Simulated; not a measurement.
According to plane-wave PAW r²SCAN+D4, SnSe2 in the CdI2 type structure (P-3m1) relaxes to a = 3.829 Å, c = 6.285 Å. Sn has 6 nearest neighbours from 2.71 Å (octahedral); Se has 3 nearest neighbours from 2.71 Å (trigonal pyramidal). Its formation energy from the elements is -0.44 eV/atom, with no fitted shifts.

The Kohn–Sham gap is 0.96 eV (indirect). The screened hybrid HSE06 puts the gap at 1.30 eV. Gap from r²SCAN+D4 with spin–orbit coupling: 0.89 eV. Electrons at the band edge weigh 0.20, 0.45, 0.63 mₑ (principal values). The hole mass is 0.18, 1.1, 3.1 mₑ (principal values).

The bulk modulus is 21.7 GPa. Bader charges are Sn +1.38, Se -0.69 e.

Measured, for comparison: gap (eV) 0.98 [indirect; temperature not stated; as given in Joseph M. Gonzalez, Ivan I. Oleynik, Physical review. B. (2016), arXiv:1609.04381] against 0.96 (0.89 with spin–orbit coupling); HSE06 1.30; c (Å) 6.140 [temperature not stated; as given in Joseph M. Gonzalez, Ivan I. Oleynik, Physical review. B. (2016), arXiv:1609.04381] against 6.285; ΔH_f (eV/atom) -0.43 [room temperature; 298 K; as given in Yubo Zhang, Daniil A. Kitchaev, Julia Yang et al., npj Computational Materials (2018), doi:10.1038/s41524-018-0065-z] against -0.44. The calculation is for a static lattice.

The r²SCAN+D4 relaxation kept the symmetry of its start. The references are the lowest solids computed at this level, not always the standard phases. Scalar-relativistic: spin–orbit coupling is off unless named, which matters more the heavier the elements.

Potentials: the later of the program's two PAW sets.
